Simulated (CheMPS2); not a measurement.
**[NO2]− (SMILES O=N[O-]): DMRG/STO-3G**

What is the energy change on altering one bond length of [NO2]− at DMRG/STO-3G? 

Program for the calculation: CheMPS2 1.8.12.

3 further runs of the same task are left out: 3 set aside as unsound or not needed.

## (1) The system as given

[NO2]−: 3 atoms, total charge -1, spin state singlet. As SMILES, `O=N[O-]`. Geometry: relaxed at PBE0-D4/def2-TZVPD.

Bond lengths: O1–N2 1.245 Å, N2–O3 1.245 Å. Angles: O1–N2–O3 116.8°.

## (2) A single-point energy at DMRG/STO-3G

The input, prepare.py:

```python
from pyscf import ao2mo, cc, dft, gto, mcscf, mp, scf
from pyscf.tools import fcidump

geom = """
O      0.322840     0.992650     0.287620
N      0.325750    -0.245400     0.151990
O     -0.648590    -0.747260    -0.439610
"""
mol = gto.M(
    atom=geom,
    basis="sto-3g",
    charge=-1,
    verbose=4,
    max_memory=2000,
)
print("basis functions                = %d" % (mol.nao))
mf = scf.RHF(mol)
mf.conv_tol = 1e-10
mf.max_cycle = 200
mf.kernel()
if not mf.converged:
    mf = mf.newton().run(mf.mo_coeff, mf.mo_occ)
print("SCF energy                     = %.10f" % (mf.e_tot))
# single-reference ladder for comparison
ref = mf
pt = mp.MP2(ref, frozen=3).run()
mycc = cc.CCSD(ref, frozen=3)
mycc.max_cycle = 150
mycc.kernel()
print("MP2 total energy               = %.10f" % (pt.e_tot))
if mycc.converged:
    print(f"CCSD total energy              = {mycc.e_tot:.10f}")
    print(f"E(CCSD(T))                     = {mycc.e_tot + mycc.ccsd_t():.10f}")
    print("T1                             = %.4f" % (mycc.get_t1_diagnostic()))
# a few density functionals on the same geometry and basis
ks = dft.RKS(mol, xc="tpss").set(conv_tol=1e-9, verbose=3).run()
if ks.converged:
    print("E(TPSS)                        = %.8f" % (ks.e_tot))
ks = dft.RKS(mol, xc="pbe0").set(conv_tol=1e-9, verbose=3).run()
if ks.converged:
    print(f"E(PBE0)                        = {ks.e_tot:.8f}")
ks = dft.RKS(mol, xc="bhandhlyp").set(conv_tol=1e-9, verbose=3).run()
if ks.converged:
    print(f"E(BHLYP)                       = {ks.e_tot:.8f}")
# FCIDUMP for the DMRG program
cas = mcscf.CASCI(mf, 12, 18)
h1, ecore = cas.get_h1eff()
fcidump.from_integrals("FCIDUMP", h1, cas.get_h2eff(), 12, 18, nuc=ecore, ms=0)
# FCI check
ci = mcscf.CASCI(mf, 12, (9, 9))
ci.fix_spin_(ss=0)
ci.fcisolver.conv_tol = 1e-10
ci.fcisolver.max_cycle = 200
ci.kernel()
print(f"exact diagonalisation          = {ci.e_tot:.10f}")
```

The input, chemps2.input:

```
FCIDUMP = FCIDUMP
GROUP = 0
MULTIPLICITY = 1
NELECTRONS = 18
IRREP = 0
EXCITATION = 0
SWEEP_STATES = 12, 25, 50, 100, 100
SWEEP_ENERGY_CONV = 1e-04, 1e-04, 1e-04, 1e-04, 1e-06
SWEEP_MAX_SWEEPS = 2, 3, 2, 3, 6
SWEEP_NOISE_PREFAC = 0.5, 0.05, 0.05, 0.005, 0.0
SWEEP_DVDSON_RTOL = 3e-05, 3e-05, 3e-05, 3e-05, 3e-06
NOCC = 0
NACT = 12
NVIR = 0
MOLCAS_FIEDLER = TRUE
PRINT_CORR = FALSE
TMP_FOLDER = .
```

Run with:

```console
$ python prepare.py && chemps2 --file=chemps2.input
```

The program printed:

```text
$ python prepare.py

[INPUT] verbose = 4
[INPUT] num. atoms = 3
[INPUT] num. electrons = 24
[INPUT] charge = -1
[INPUT] spin (= nelec alpha-beta = 2S) = 0
[INPUT] symmetry False subgroup None
[INPUT] Mole.unit = angstrom
[INPUT] Symbol           X                Y                Z      unit          X                Y                Z       unit  Magmom
[INPUT]  1 O      0.322840000000   0.992650000000   0.287620000000 AA    0.610079182055   1.875836637550   0.543523027947 Bohr   0.0
[INPUT]  2 N      0.325750000000  -0.245400000000   0.151990000000 AA    0.615578285077  -0.463738790968   0.287219473673 Bohr   0.0
[INPUT]  3 O     -0.648590000000  -0.747260000000  -0.439610000000 AA   -1.225657467132  -1.412116743842  -0.830742501620 Bohr   0.0

nuclear repulsion = 63.5524637308991
number of shells = 9
number of NR pGTOs = 45
number of NR cGTOs = 15
basis = sto-3g
ecp = {}
CPU time:         0.37
basis functions                = 15

******** <class 'pyscf.scf.hf.RHF'> ********
method = RHF
initial guess = minao
damping factor = 0
level_shift factor = 0
DIIS = <class 'pyscf.scf.diis.CDIIS'>
diis_start_cycle = 1
diis_space = 8
diis_damp = 0
SCF conv_tol = 1e-10
SCF conv_tol_grad = None
SCF max_cycles = 200
direct_scf = True
direct_scf_tol = 1e-13
chkfile to save SCF result = tmptgmm_0l5
max_memory 2000 MB (current use 108 MB)
Set gradient conv threshold to 1e-05
Initial guess from minao.
init E= -201.654481837379
  HOMO = -0.168411856716902  LUMO = 0.0505091409253279  gap/eV = 5.95714
cycle= 1 E= -201.027895676379  delta_E= 0.627  |g|= 0.643  |ddm|= 2.92
  HOMO = 0.134704282786133  LUMO = 0.597097443931818  gap/eV = 12.58236
cycle= 2 E= -201.131777062553  delta_E= -0.104  |g|= 0.289  |ddm|= 1.04
  HOMO = 0.109136786744177  LUMO = 0.6415527829092  gap/eV = 14.48778
cycle= 3 E= -201.155285289111  delta_E= -0.0235  |g|= 0.0253  |ddm|= 0.307
  HOMO = 0.103636310904076  LUMO = 0.646893407099685  gap/eV = 14.78278
cycle= 4 E= -201.15574754709  delta_E= -0.000462  |g|= 0.00527  |ddm|= 0.0858
  HOMO = 0.104288882078694  LUMO = 0.645536613440427  gap/eV = 14.72810
cycle= 5 E= -201.155768748343  delta_E= -2.12e-05  |g|= 0.00209  |ddm|= 0.0144
  HOMO = 0.104365867991086  LUMO = 0.645858994693878  gap/eV = 14.73478
cycle= 6 E= -201.155772409769  delta_E= -3.66e-06  |g|= 0.000208  |ddm|= 0.00693
  HOMO = 0.104381438802828  LUMO = 0.645817618159831  gap/eV = 14.73323
cycle= 7 E= -201.155772437151  delta_E= -2.74e-08  |g|= 2.14e-05  |ddm|= 0.000551
  HOMO = 0.104376495112606  LUMO = 0.645832185294784  gap/eV = 14.73376
cycle= 8 E= -201.15577243742  delta_E= -2.69e-10  |g|= 6.38e-06  |ddm|= 6.08e-05
  HOMO = 0.104376308798952  LUMO = 0.645831649854227  gap/eV = 14.73375
cycle= 9 E= -201.155772437437  delta_E= -1.71e-11  |g|= 2.29e-06  |ddm|= 1.19e-05
  HOMO = 0.104376372524935  LUMO = 0.645830874047358  gap/eV = 14.73373
Extra cycle  E= -201.15577243744  delta_E= -2.16e-12  |g|= 1.07e-06  |ddm|= 4.44e-06
converged SCF energy = -201.15577243744
SCF energy                     = -201.1557724374

******** <class 'pyscf.mp.mp2.RMP2'> ********
nocc = 9, nmo = 12
frozen orbitals 3
max_memory 2000 MB (current use 123 MB)
E(RMP2) = -201.304206086682  E_corr = -0.148433649242818
E(SCS-RMP2) = -201.304950541554  E_corr = -0.149178104114638
E_corr(same-spin) = -0.0333949326654736
E_corr(oppo-spin) = -0.115038716577344

******** <class 'pyscf.cc.ccsd.CCSD'> ********
CC2 = 0
CCSD nocc = 9, nmo = 12
frozen orbitals 3
max_cycle = 150
direct = 0
conv_tol = 1e-07
conv_tol_normt = 1e-05
diis_space = 6
diis_start_cycle = 0
diis_start_energy_diff = 1e+09
max_memory 2000 MB (current use 123 MB)
Init t2, MP2 energy = -201.304206079403  E_corr(MP2) -0.14843364196365
Init E_corr(CCSD) = -0.148433641964111
cycle = 1  E_corr(CCSD) = -0.152064265707104  dE = -0.00363062374  norm(t1,t2) = 0.0624026
cycle = 2  E_corr(CCSD) = -0.159916553447547  dE = -0.00785228774  norm(t1,t2) = 0.0239901
cycle = 3  E_corr(CCSD) = -0.160437070193954  dE = -0.000520516746  norm(t1,t2) = 0.0124963
cycle = 4  E_corr(CCSD) = -0.162464176525024  dE = -0.00202710633  norm(t1,t2) = 0.00640741
cycle = 5  E_corr(CCSD) = -0.162395252080086  dE = 6.89244449e-05  norm(t1,t2) = 0.0013247
cycle = 6  E_corr(CCSD) = -0.162381959401765  dE = 1.32926783e-05  norm(t1,t2) = 0.000481931
cycle = 7  E_corr(CCSD) = -0.162393310222271  dE = -1.13508205e-05  norm(t1,t2) = 0.000269267
cycle = 8  E_corr(CCSD) = -0.162393118135941  dE = 1.92086331e-07  norm(t1,t2) = 0.000102348
cycle = 9  E_corr(CCSD) = -0.162392391894267  dE = 7.26241673e-07  norm(t1,t2) = 3.90883e-05
cycle = 10  E_corr(CCSD) = -0.162391949623204  dE = 4.42271063e-07  norm(t1,t2) = 7.35827e-06
cycle = 11  E_corr(CCSD) = -0.1623921514729  dE = -2.01849695e-07  norm(t1,t2) = 2.24061e-06
cycle = 12  E_corr(CCSD) = -0.162392108565751  dE = 4.29071491e-08  norm(t1,t2) = 9.23076e-07
CCSD converged
E(CCSD) = -201.3181645460053  E_corr = -0.1623921085657506
MP2 total energy               = -201.3042060867
CCSD total energy              = -201.3181645460
CCSD(T) correction = -0.0113125947565538
E(CCSD(T))                     = -201.3294771408
T1                             = 0.0205
radial grids:
    Treutler-Ahlrichs [JCP 102, 346 (1995); DOI:10.1063/1.469408] (M4) radial grids

becke partition: Becke, JCP 88, 2547 (1988); DOI:10.1063/1.454033
pruning grids: <function nwchem_prune at 0x7645534c58a0>
grids dens level: 3
symmetrized grids: False
atomic radii adjust function: <function treutler_atomic_radii_adjust at 0x7645534c5da0>
tot grids = 42072
converged SCF energy = -202.204479061545
E(TPSS)                        = -202.20447906
radial grids:
    Treutler-Ahlrichs [JCP 102, 346 (1995); DOI:10.1063/1.469408] (M4) radial grids
[... 7 lines left out ...]
converged SCF energy = -201.958833961257
[... 10 lines left out ...]
converged SCF energy = -202.045444580449
[... 6 lines left out ...]
sorting_mo_energy = False
[... 14 lines left out ...]
CASCI converged
[... 62 lines left out ...]
***     Minimum energy           = -201.00060417792
***     Maximum discarded weight = 0
[... 24 lines left out ...]
***     Minimum energy           = -201.237526804195
***     Maximum discarded weight = 0.0013972162770728
[... 6 lines left out ...]
***     Minimum energy           = -201.300949329978
***     Maximum discarded weight = 0.00053142515485398
[... 5 lines left out ...]
***     Minimum energy           = -201.31547208139
***     Maximum discarded weight = 0.000563443887560293
[... 7 lines left out ...]
***     Maximum discarded weight during the last sweep     = 0.000563443887560293
[... 5 lines left out ...]
***     Minimum energy           = -201.320922731246
***     Maximum discarded weight = 1.45317412796407e-05
[... 5 lines left out ...]
***     Minimum energy           = -201.329161948992
***     Maximum discarded weight = 0.000124898752680982
[... 6 lines left out ...]
***     Minimum energy           = -201.330679599119
***     Maximum discarded weight = 0.000139882396358037
[... 5 lines left out ...]
***     Minimum energy           = -201.330726134825
***     Maximum discarded weight = 0.000124479620748049
***     Energy difference with respect to previous leftright sweep = 0.00125465925574986
******************************************************************
[... 10 site updates ...]
******************************************************************
***  Information on left sweep 2 of instruction 1:
***     Elapsed wall time        = 0.164841 seconds
***     Minimum energy           = -201.33081021164
***     Maximum discarded weight = 0.000122468482503544
******************************************************************
[... 10 site updates ...]
******************************************************************
***  Information on right sweep 2 of instruction 1:
***     Elapsed wall time        = 0.162878 seconds
***     Minimum energy           = -201.330810665931
***     Maximum discarded weight = 0.000122689172126531
***     Energy difference with respect to previous leftright sweep = 6.85211256268303e-06
******************************************************************
***  Information on completed instruction 1:
***     The reduced virtual dimension DSU(2)               = 25
***     The total number of reduced MPS variables          = 2300
***     Minimum energy encountered during all instructions = -201.330810665931
***     Minimum energy encountered during the last sweep   = -201.330810665931
***     Maximum discarded weight during the last sweep     = 0.000122689172126531
******************************************************************
[... 10 site updates ...]
******************************************************************
***  Information on left sweep 0 of instruction 2:
***     Elapsed wall time        = 0.236407 seconds
***     Minimum energy           = -201.331426374898
***     Maximum discarded weight = 3.36214094559489e-06
******************************************************************
[... 10 site updates ...]
******************************************************************
***  Information on right sweep 0 of instruction 2:
***     Elapsed wall time        = 0.298742 seconds
***     Minimum energy           = -201.331647285965
***     Maximum discarded weight = 1.2990088408743e-05
***     Energy difference with respect to previous leftright sweep = 0.00122382559283096
******************************************************************
[... 10 site updates ...]
******************************************************************
***  Information on left sweep 1 of instruction 2:
***     Elapsed wall time        = 0.299424 seconds
***     Minimum energy           = -201.331702043061
***     Maximum discarded weight = 1.35109833856377e-05
******************************************************************
[... 10 site updates ...]
******************************************************************
***  Information on right sweep 1 of instruction 2:
***     Elapsed wall time        = 0.271687 seconds
***     Minimum energy           = -201.331741025496
***     Maximum discarded weight = 1.42913699065854e-05
***     Energy difference with respect to previous leftright sweep = 4.93812756019452e-05
******************************************************************
***  Information on completed instruction 2:
***     The reduced virtual dimension DSU(2)               = 50
***     The total number of reduced MPS variables          = 6277
***     Minimum energy encountered during all instructions = -201.331741025496
***     Minimum energy encountered during the last sweep   = -201.331741025496
***     Maximum discarded weight during the last sweep     = 1.42913699065854e-05
******************************************************************
[... 10 site updates ...]
******************************************************************
***  Information on left sweep 0 of instruction 3:
***     Elapsed wall time        = 0.384076 seconds
***     Minimum energy           = -201.331805784786
***     Maximum discarded weight = 1.13724297931382e-09
******************************************************************
[... 10 site updates ...]
******************************************************************
***  Information on right sweep 0 of instruction 3:
***     Elapsed wall time        = 0.315005 seconds
***     Minimum energy           = -201.331815093511
***     Maximum discarded weight = 8.43539890321879e-09
***     Energy difference with respect to previous leftright sweep = 0.000118426281602524
******************************************************************
[... 10 site updates ...]
******************************************************************
***  Information on left sweep 1 of instruction 3:
***     Elapsed wall time        = 0.232014 seconds
***     Minimum energy           = -201.331816365665
***     Maximum discarded weight = 3.0998998389737e-08
******************************************************************
[... 10 site updates ...]
******************************************************************
***  Information on right sweep 1 of instruction 3:
***     Elapsed wall time        = 0.217266 seconds
***     Minimum energy           = -201.331816385149
***     Maximum discarded weight = 3.0900307013324e-08
***     Energy difference with respect to previous leftright sweep = 1.14937995476794e-06
******************************************************************
***  Information on completed instruction 3:
***     The reduced virtual dimension DSU(2)               = 100
***     The total number of reduced MPS variables          = 17972
***     Minimum energy encountered during all instructions = -201.331816385149
***     Minimum energy encountered during the last sweep   = -201.331816385149
***     Maximum discarded weight during the last sweep     = 3.0900307013324e-08
******************************************************************
[... 10 site updates ...]
******************************************************************
***  Information on left sweep 0 of instruction 4:
***     Elapsed wall time        = 0.342681 seconds
***     Minimum energy           = -201.331816384498
***     Maximum discarded weight = 3.05323801019301e-08
******************************************************************
[... 10 site updates ...]
******************************************************************
***  Information on right sweep 0 of instruction 4:
***     Elapsed wall time        = 0.301229 seconds
***     Minimum energy           = -201.331816384397
***     Maximum discarded weight = 3.05324719241395e-08
***     Energy difference with respect to previous leftright sweep = 2.63753463514149e-11
******************************************************************
***  Information on completed instruction 4:
***     The reduced virtual dimension DSU(2)               = 100
***     The total number of reduced MPS variables          = 17971
***     Minimum energy encountered during all instructions = -201.331816385149
***     Minimum energy encountered during the last sweep   = -201.331816384397
***     Maximum discarded weight during the last sweep     = 3.05324719241395e-08
******************************************************************
```

It took 7.7 s on 1 thread of Intel Xeon 6975P-C (Granite Rapids), shared host; peak memory 0.15 GiB.

(Continued in part 2 of 2.)
